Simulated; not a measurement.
# LiMgH (triplet): one geometry, many settings at scale of all distances = 1.000

Aim: run LiMgH (triplet) at one geometry under a spread of methods and options, and see what each costs and gives.

Method: the settings change from run to run; program: unnamed code, Gaussian basis.

28 further runs of the same task are left out: 16 for a known fault of the program, 10 that didn't finish, 2 set aside as unsound or not needed. Runs told in other sessions of the task aren't counted.

### Step 1. What is computed

The geometry derives from a PBE0/def2-TZVP stationary point (not a proven minimum). All distances are scaled together.

3 atoms, charge 0, spin multiplicity 3.

Atoms are counted from 1 here; the program's logs count them from 0.

Bond lengths: Li1–H3 1.790 Å, Mg2–H3 1.811 Å. Angles: Li1–H3–Mg2 104.5°.

Coordinates:

```xyz
3

Li    0.0000   -0.1373    2.1856
Mg    0.0000   -0.0035   -0.6586
H     0.0000    1.0299    0.8292
```

### Step 2. CASCI(4,7)/STO-3G

File in.yaml:

```yaml
crystal:
  periodic: [false, false, false]
  atoms:
    - {symbol: Li, position_ang: [0.000000, -0.137297, 2.185636]}
    - {symbol: Mg, position_ang: [0.000000, -0.003501, -0.658559]}
    - {symbol: H, position_ang: [0.000000, 1.029907, 0.829180]}
basis:
  gaussian: {orbitals: STO-3G}
magnetization: {spin_polarized: false, initial_magnetization: 2}
correlation: {active_space: {window: {electrons: 4, orbitals: 7}, fixed_orbitals: true}}
output: {forces: true}
```

Started as:

```sh
dft run in.yaml --threads 1 --pin off --events-out ev --progress --plain --max-ram 2393MiB
```

The log of the run:

```text
Functional definition: HF
  name "HF"
  cite "Fock, Z. Phys. 61, 126 (1930) doi:10.1007/BF01340294"
  parent pbe
  exchange = exact_x
  correlation = 0
153 factors; integrals over basis functions are off by at most 1.4e-3 eV
mean field evaluation 1: about -5576.2920 eV, gradient 9.2e0 eV
mean field evaluation 2: about -5576.3893 eV, gradient 9.2e0 eV
mean field evaluation 4: about -5577.3981 eV, gradient 1.5e0 eV
mean field evaluation 8: about -5577.4959 eV, gradient 7.5e-2 eV
mean field evaluation 16: about -5577.4962 eV, gradient 1.5e-6 eV
mean field -5577.49623210 eV, -204.9692059670 hartree, gradient 1.5e-6 eV, S^2 2.000000; 0 other end points of the search recorded, 0 dependent functions left out
reference -5577.49623210 eV, -204.9692059670 hartree; 9, 7 occupied and 6, 8 virtual orbitals, 153 factors
state -5577.74014689 eV, -204.9781696701 hartree
the calculation of the forces begins
Total energy: -5577.74014689 eV, -204.9781696701 hartree
Atom 0 at     0.000000    -0.137297     2.185636 Å, force    -0.000000     0.297280    -0.900819 eV/Å
Atom 1 at     0.000000    -0.003501    -0.658559 Å, force     0.000000     0.135575     0.822416 eV/Å
Atom 2 at     0.000000     1.029907     0.829180 Å, force    -0.000000    -0.432855     0.078403 eV/Å
Dipole moment:    -0.000000     0.264588    -1.765542 e Å
```

It took 0.09 s on 1 thread of Arm Neoverse V2, shared host.

From the report: 221 determinants; active occupations 1.98, 1.00, 0.99, 0.01, 0.01, 0.00, 0.00.

### Step 3. CCSD on ROHF/def2-SVP

in.yaml, as its differences from that of step 2:

```diff
@@ -7,5 +7,4 @@
 basis:
-  gaussian: {orbitals: STO-3G}
+  gaussian: {orbitals: def2-SVP}
 magnetization: {spin_polarized: false, initial_magnetization: 2}
-correlation: {active_space: {window: {electrons: 4, orbitals: 7}, fixed_orbitals: true}}
-output: {forces: true}
+correlation: {method: ccsd, electrons: valence}
```

Same command.

The log of the run:

```text
Functional definition: HF
  name "HF"
  cite "Fock, Z. Phys. 61, 126 (1930) doi:10.1007/BF01340294"
  parent pbe
  exchange = exact_x
  correlation = 0
324 factors; integrals over basis functions are off by at most 8.5e-4 eV
mean field evaluation 1: about -5645.7634 eV, gradient 4.7e0 eV
mean field evaluation 2: about -5645.7717 eV, gradient 4.7e0 eV
mean field evaluation 4: about -5646.6426 eV, gradient 1.2e0 eV
mean field evaluation 8: about -5646.7445 eV, gradient 1.9e-1 eV
mean field evaluation 16: about -5646.4191 eV, gradient 2.2e0 eV
mean field evaluation 32: about -5646.3979 eV, gradient 8.5e-1 eV
mean field evaluation 64: about -5646.0585 eV, gradient 1.8e-1 eV
mean field evaluation 96: about -5643.5587 eV, gradient 2.4e0 eV
mean field evaluation 128: about -5643.5543 eV, gradient 2.5e0 eV
mean field evaluation 160: about -5644.4120 eV, gradient 3.2e0 eV
mean field evaluation 192: about -5643.7432 eV, gradient 3.5e-3 eV
mean field evaluation 224: about -5646.7404 eV, gradient 3.3e-1 eV
mean field evaluation 256: about -5644.0365 eV, gradient 3.0e-1 eV
mean field evaluation 288: about -5643.7432 eV, gradient 9.9e-4 eV
mean field evaluation 320: about -5643.8646 eV, gradient 2.9e-4 eV
mean field -5646.74682426 eV, -207.5141182890 hartree, gradient 2.2e-6 eV, S^2 2.000000; 14 other end points of the search recorded, 0 dependent functions left out
mean field evaluation 352: about -5646.0708 eV, gradient 2.2e-4 eV
determinant -5646.74682426 eV, -207.5141182890 hartree, with singles and doubles -5648.06169792 eV, -207.5624390047 hartree
determinant -5646.05995705 eV, -207.4888763848 hartree, with singles and doubles -5647.43190062 eV, -207.5392943810 hartree
determinant -5645.60701097 eV, -207.4722309233 hartree, with singles and doubles -5646.96176969 eV, -207.5220173880 hartree
determinant -5644.02842615 eV, -207.4142190011 hartree, with singles and doubles -5645.45820151 eV, -207.4667622763 hartree
determinant -5643.86457494 eV, -207.4081975803 hartree, with singles and doubles -5645.55336421 eV, -207.4702594411 hartree
determinant -5643.74321357 eV, -207.4037376321 hartree, with singles and doubles -5645.16060376 eV, -207.4558257610 hartree
determinant -5643.30462857 eV, -207.3876199307 hartree, with singles and doubles -5644.57901914 eV, -207.4344529205 hartree
1 core orbitals not correlated: weight in the atoms' cores, before any rotation towards them, 1.000 or more for the frozen orbitals, at most 0.000 for the correlated occupied ones
reference -5646.74682426 eV, -207.5141182890 hartree; 8, 6 occupied and 23, 25 virtual orbitals, 324 factors
second order -1.00254054 eV of doubles, -0.00545344 eV of singles
cycle   1  -1.31493777 eV  change   -6.4e-5 eV  update   6.2e-4
cycle   2  -1.31500980 eV  change   -7.2e-5 eV  update   4.8e-4
cycle   3  -1.31502499 eV  change   -1.5e-5 eV  update   1.9e-4
cycle   4  -1.31499338 eV  change    3.2e-5 eV  update   9.0e-5
cycle   5  -1.31501825 eV  change   -2.5e-5 eV  update   3.1e-5
cycle   6  -1.31503493 eV  change   -1.7e-5 eV  update   1.1e-5
Total energy: -5648.06185919 eV, -207.5624449315 hartree
```

It took 1.7 s on 1 thread of Arm Neoverse V2, shared host.

From the report: correlation -1.3150 eV; T1 0.014; largest double amplitude 0.04.

### Step 4. CASSCF(4,10)/6-31G

in.yaml, as its differences from that of step 3:

```diff
@@ -7,4 +7,5 @@
 basis:
-  gaussian: {orbitals: def2-SVP}
+  gaussian: {orbitals: 6-31G}
 magnetization: {spin_polarized: false, initial_magnetization: 2}
-correlation: {method: ccsd, electrons: valence}
+correlation: {active_space: {window: {electrons: 4, orbitals: 10}}}
+accuracy: high
```

The command is unchanged.

The log of the run:

```text
Functional definition: HF
  name "HF"
  cite "Fock, Z. Phys. 61, 126 (1930) doi:10.1007/BF01340294"
  parent pbe
  exchange = exact_x
  correlation = 0
527 factors; integrals over basis functions are off by at most 3.1e-9 eV
mean field evaluation 1: about -5647.4437 eV, gradient 4.2e0 eV
mean field evaluation 2: about -5647.4698 eV, gradient 4.2e0 eV
mean field evaluation 4: about -5648.2618 eV, gradient 1.1e0 eV
mean field evaluation 8: about -5648.3307 eV, gradient 1.1e-1 eV
mean field evaluation 16: about -5648.3316 eV, gradient 8.7e-9 eV
mean field evaluation 32: about -5647.6813 eV, gradient 4.2e-1 eV
mean field evaluation 64: about -5648.3226 eV, gradient 3.9e-1 eV
mean field -5648.33158019 eV, -207.5723569953 hartree, gradient 1.6e-8 eV, S^2 2.000000; 9 other end points of the search recorded, 0 dependent functions left out
reference -5648.33158019 eV, -207.5723569953 hartree; 9, 7 occupied and 15, 17 virtual orbitals, 527 factors
state -5649.00094034 eV, -207.5969555273 hartree
Total energy: -5649.00094034 eV, -207.5969555273 hartree
```

Wall time 4.2 s (1 thread of Arm Neoverse V2, shared host).

From the report: 2,025 determinants; active occupations 1.96, 0.99, 0.99, 0.02, 0.01, 0.01, 0.01, 0.00, 0.00, 0.00.

### Step 5. CISD/cc-pVTZ

in.yaml, as its differences from that of step 4:

```diff
@@ -7,5 +7,5 @@
 basis:
-  gaussian: {orbitals: 6-31G}
+  gaussian: {orbitals: cc-pVTZ}
 magnetization: {spin_polarized: false, initial_magnetization: 2}
-correlation: {active_space: {window: {electrons: 4, orbitals: 10}}}
-accuracy: high
+correlation: {active_space: {ras: {orbitals: [1, 2, 69], electrons: 4, max_holes: 2, max_particles: 2}, fixed_orbitals: true}}
+scf: {lower_state_search: full}
```

The command is unchanged.

The log of the run:

```text
Functional definition: HF
  name "HF"
  cite "Fock, Z. Phys. 61, 126 (1930) doi:10.1007/BF01340294"
  parent pbe
  exchange = exact_x
  correlation = 0
434 factors; integrals over basis functions are off by at most 1.2e-3 eV
mean field evaluation 1: about -5648.1625 eV, gradient 5.2e0 eV
mean field evaluation 2: about -5648.1711 eV, gradient 5.3e0 eV
mean field evaluation 4: about -5649.0625 eV, gradient 1.2e0 eV
mean field evaluation 8: about -5649.1532 eV, gradient 1.8e-1 eV
mean field evaluation 16: about -5647.7193 eV, gradient 3.7e0 eV
mean field evaluation 32: about -5649.1530 eV, gradient 2.2e-1 eV
mean field evaluation 64: about -5649.1556 eV, gradient 8.7e-2 eV
mean field -5649.15567503 eV, -207.6026419222 hartree, gradient 2.6e-6 eV, S^2 2.000000; 10 other end points of the search recorded, 0 dependent functions left out
reference -5649.15567503 eV, -207.6026419222 hartree; 9, 7 occupied and 69, 71 virtual orbitals, 434 factors
state -5650.46126522 eV, -207.6506214764 hartree
Total energy: -5650.46126522 eV, -207.6506214764 hartree
```

It took 2.5 s on 1 thread of Arm Neoverse V2, shared host.

From the report: 31,824 determinants.

### Step 6. CCSDT/6-31G*

File in.yaml:

```yaml
crystal:
  periodic: [false, false, false]
  atoms:
    - {symbol: Li, position_ang: [0.000000, -0.137297, 2.185636]}
    - {symbol: Mg, position_ang: [0.000000, -0.003501, -0.658559]}
    - {symbol: H, position_ang: [0.000000, 1.029907, 0.829180]}
basis:
  gaussian: {orbitals: "6-31G*", fitting: {mean_field: def2-universal-jkfit}}
magnetization: {spin_polarized: false, initial_magnetization: 2}
hamiltonian: {xc: {name: PBE}}
correlation: {method: ccsdt, electrons: outside_noble_gas}
accuracy: high
```

Same command.

The log of the run:

```text
Functional definition: PBE
  name "PBE"
  cite "Perdew, Burke & Ernzerhof, Phys. Rev. Lett. 77, 3865 (1996) doi:10.1103/PhysRevLett.77.3865"
  parent pbe
  parameter kappa = 0.804
  parameter beta = 0.06672455060314922
  exchange = pbe_x(kappa = kappa, mu = beta*pi^2/3)
  correlation = pbe_c(beta = beta)
181 factors; integrals over basis functions are off by at most 2.6e-1 eV
mean field evaluation 1: about -5657.9764 eV, gradient 1.1e1 eV
mean field evaluation 2: about -5657.9765 eV, gradient 1.1e1 eV
mean field evaluation 4: about -5658.7263 eV, gradient 2.9e0 eV
mean field evaluation 8: about -5658.8885 eV, gradient 6.5e-2 eV
mean field evaluation 16: about -5658.8886 eV, gradient 3.6e-7 eV
mean field evaluation 32: about -5658.4823 eV, gradient 1.4e0 eV
mean field evaluation 64: about -5653.6650 eV, gradient 4.8e0 eV
mean field -5658.88858304 eV, -207.9603196943 hartree, gradient 3.4e-8 eV, S^2 2.000000; 8 other end points of the search recorded, 0 dependent functions left out
mean field evaluation 96: about -5647.7809 eV, gradient 3.3e-1 eV
6 core orbitals not correlated: weight in the atoms' cores, before any rotation towards them, 1.000 or more for the frozen orbitals, at most 0.000 for the correlated occupied ones
reference -5648.19185623 eV, -207.5672222345 hartree; 3, 1 occupied and 27, 29 virtual orbitals, 181 factors
second order -0.72994868 eV of doubles, -0.11341215 eV of singles
cycle   1  -1.01248855 eV  change   -1.7e-1 eV  update   4.7e-2
cycle   2  -1.11723510 eV  change   -1.0e-1 eV  update   2.2e-2
cycle   3  -1.12325124 eV  change   -6.0e-3 eV  update   8.7e-3
cycle   4  -1.12683584 eV  change   -3.6e-3 eV  update   4.8e-3
cycle   5  -1.12744030 eV  change   -6.0e-4 eV  update   1.9e-3
cycle   6  -1.12724957 eV  change    1.9e-4 eV  update   7.4e-4
cycle   7  -1.12736213 eV  change   -1.1e-4 eV  update   3.8e-4
cycle   8  -1.12727610 eV  change    8.6e-5 eV  update   1.8e-4
cycle   9  -1.12718672 eV  change    8.9e-5 eV  update   8.3e-5
cycle  10  -1.12719903 eV  change   -1.2e-5 eV  update   3.7e-5
cycle  11  -1.12719766 eV  change    1.4e-6 eV  update   1.6e-5
cycle  12  -1.12719502 eV  change    2.6e-6 eV  update   6.9e-6
cycle  13  -1.12719202 eV  change    3.0e-6 eV  update   2.9e-6
cycle  14  -1.12719125 eV  change    7.7e-7 eV  update   1.2e-6
cycle  15  -1.12719141 eV  change   -1.6e-7 eV  update   4.8e-7
cycle  16  -1.12719159 eV  change   -1.8e-7 eV  update   2.0e-7
cycle  17  -1.12719161 eV  change   -1.2e-8 eV  update   1.0e-7
cycle  18  -1.12719160 eV  change    1.0e-8 eV  update   5.0e-8
cycle  19  -1.12719158 eV  change    1.4e-8 eV  update   2.7e-8
cycle  20  -1.12719158 eV  change    1.6e-9 eV  update   1.8e-8
cycle  21  -1.12719158 eV  change   5.2e-10 eV  update   1.4e-8
cycle  22  -1.12719158 eV  change    2.9e-9 eV  update   8.2e-9
cycle  23  -1.12719158 eV  change    1.3e-9 eV  update   4.3e-9
cycle  24  -1.12719157 eV  change   3.5e-10 eV  update   1.9e-9
cycle  25  -1.12719157 eV  change  -1.4e-10 eV  update  8.0e-10
cycle  26  -1.12719157 eV  change  -4.6e-11 eV  update  3.3e-10
Total energy: -5649.31904780 eV, -207.6086457608 hartree
```

Wall time 8 s (1 thread of Arm Neoverse V2, shared host).

From the report: correlation -1.1272 eV; T1 0.038; largest double amplitude 0.05. The orbitals are Kohn-Sham ones, so correlation energy and T1 don't compare with those on Hartree-Fock orbitals.

### Step 7. CCSDT(Q)/B/pcseg-2

File in.yaml:

```yaml
crystal:
  periodic: [false, false, false]
  atoms:
    - {symbol: Li, position_ang: [0.000000, -0.137297, 2.185636]}
    - {symbol: Mg, position_ang: [0.000000, -0.003501, -0.658559]}
    - {symbol: H, position_ang: [0.000000, 1.029907, 0.829180]}
basis:
  gaussian: {orbitals: pcseg-2}
magnetization: {spin_polarized: true, initial_magnetization: 2}
hamiltonian: {xc: {name: r2SCAN}}
correlation: {method: ccsdt_q_b, electrons: outside_noble_gas}
```

Launched as before.

The log of the run:

```text
Functional definition: r2SCAN
  name "r2SCAN"
  cite "Furness, Kaplan, Ning, Perdew & Sun, J. Phys. Chem. Lett. 11, 8208 (2020) doi:10.1021/acs.jpclett.0c02405"
  cite "Furness, Kaplan, Ning, Perdew & Sun, J. Phys. Chem. Lett. 11, 9248 (2020) doi:10.1021/acs.jpclett.0c03077"
  parent r2scan
  parameter k0 = 0.174
  parameter k1 = 0.065
  parameter a1 = 4.9479
  exchange = r2scan_x(k0 = k0, k1 = k1, a1 = a1)
  correlation = r2scan_c
747 factors; integrals over basis functions are off by at most 2.0e-7 eV
mean field evaluation 1: about -5661.6059 eV, gradient 1.0e1 eV
mean field evaluation 2: about -5661.6043 eV, gradient 1.0e1 eV
mean field evaluation 4: about -5662.6991 eV, gradient 1.3e0 eV
mean field evaluation 8: about -5662.7348 eV, gradient 2.0e-2 eV
mean field evaluation 16: about -5662.7348 eV, gradient 1.4e-5 eV
mean field evaluation 32: about -5662.7280 eV, gradient 3.2e-1 eV
mean field evaluation 64: about -5661.7617 eV, gradient 1.9e0 eV
mean field -5662.73484286 eV, -208.1016671355 hartree, gradient 3.0e-6 eV, S^2 2.001179; 8 other end points of the search recorded, 0 dependent functions left out
6 core orbitals not correlated: weight in the atoms' cores, before any rotation towards them, 1.000 or more for the frozen orbitals, at most 0.000 for the correlated occupied ones
reference -5648.62677720 eV, -207.5832052854 hartree; 3, 1 occupied and 39, 41 virtual orbitals, 747 factors
second order -0.96872740 eV of doubles, -0.06912340 eV of singles
cycle   1  -1.23066468 eV  change   -1.9e-1 eV  update   4.5e-2
cycle   2  -1.34285997 eV  change   -1.1e-1 eV  update   1.9e-2
cycle   3  -1.34352177 eV  change   -6.6e-4 eV  update   5.7e-3
cycle   4  -1.34636583 eV  change   -2.8e-3 eV  update   3.3e-3
cycle   5  -1.34665774 eV  change   -2.9e-4 eV  update   1.7e-3
cycle   6  -1.34659627 eV  change    6.1e-5 eV  update   8.0e-4
cycle   7  -1.34698673 eV  change   -3.9e-4 eV  update   4.2e-4
cycle   8  -1.34693196 eV  change    5.5e-5 eV  update   1.9e-4
cycle   9  -1.34683413 eV  change    9.8e-5 eV  update   8.0e-5
cycle  10  -1.34684273 eV  change   -8.6e-6 eV  update   3.5e-5
cycle  11  -1.34684730 eV  change   -4.6e-6 eV  update   1.3e-5
cycle  12  -1.34684519 eV  change    2.1e-6 eV  update   5.2e-6
cycle  13  -1.34684297 eV  change    2.2e-6 eV  update   2.1e-6
cycle  14  -1.34684236 eV  change    6.1e-7 eV  update   9.2e-7
cycle  15  -1.34684255 eV  change   -2.0e-7 eV  update   4.1e-7
perturbative correction -0.00029308 eV, -0.0000107706 hartree
Total energy: -5649.97391284 eV, -207.6327116069 hartree
```

Wall time 14 s (1 thread of Arm Neoverse V2, shared host).

From the report: ⟨S²⟩ of the determinant 2.001 (pure triplet: 2.00); correlation -1.3471 eV; T1 0.032; largest double amplitude 0.04. The orbitals are Kohn-Sham ones, so correlation energy and T1 don't compare with those on Hartree-Fock orbitals.

### Step 8. The runs in one table

Where basis and cores are those of an earlier FCI/cc-pVTZ run (-5650.5058 eV), and the records show the same count of frozen orbitals and kind of state, the miss against it is given; a blank cell means that this couldn't be shown.

```csv
level,correlated,functions,energy (eV),from FCI (meV),time
"CASCI(4,7)/STO-3G",,15,-5577.7401,,0.09 s
CCSD on ROHF/def2-SVP,valence,32,-5648.0619,,1.7 s
"CASSCF(4,10)/6-31G",,24,-5649.0009,,4.2 s
CISD/cc-pVTZ,outside noble gas,78,-5650.4613,44.5,2.5 s
CCSDT/6-31G* (on PBE orbitals),outside noble gas,36,-5649.3190,,8 s
CCSDT(Q)/B/pcseg-2 (on r2SCAN orbitals),outside noble gas,48,-5649.9739,,14 s
```

### Step 9. Outcome

```
quantity                                          value
    runs                                              6
quickest                      CASCI(4,7)/STO-3G, 0.09 s
 slowest  CCSDT(Q)/B/pcseg-2 (on r2SCAN orbitals), 14 s
```

What this shows: Total energies in different bases, with other cores or another treatment of relativity can't be set against each other. CCSDT(Q)/B/pcseg-2 (on r2SCAN orbitals) took 156 times as long as CASCI(4,7)/STO-3G; the jobs differ in more than the method.
